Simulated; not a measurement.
### Question
Al (fcc (Cu type), space group No. 225) is relaxed with the unnamed program at the LDA level (PAW). What lattice parameters of the conventional cell result?

### Answer
a = 3.983 Å.

Measured, for comparison: a (Å) 4.018 [static lattice; 0 K; as given in Daniel Mejia-Rodriguez, S. B. Trickey, Physical review. B. (2018), arXiv:1807.09216] against 3.983. The calculation is for a static lattice.

Space group Fm-3m (fcc (Cu type)). The LDA relaxation kept the symmetry of its start.

Potentials: the earlier of the program's two PAW sets. The files were generated under PBE; for other functionals the program regenerates the frozen cores, and for LDA and PBEsol the local potential too.
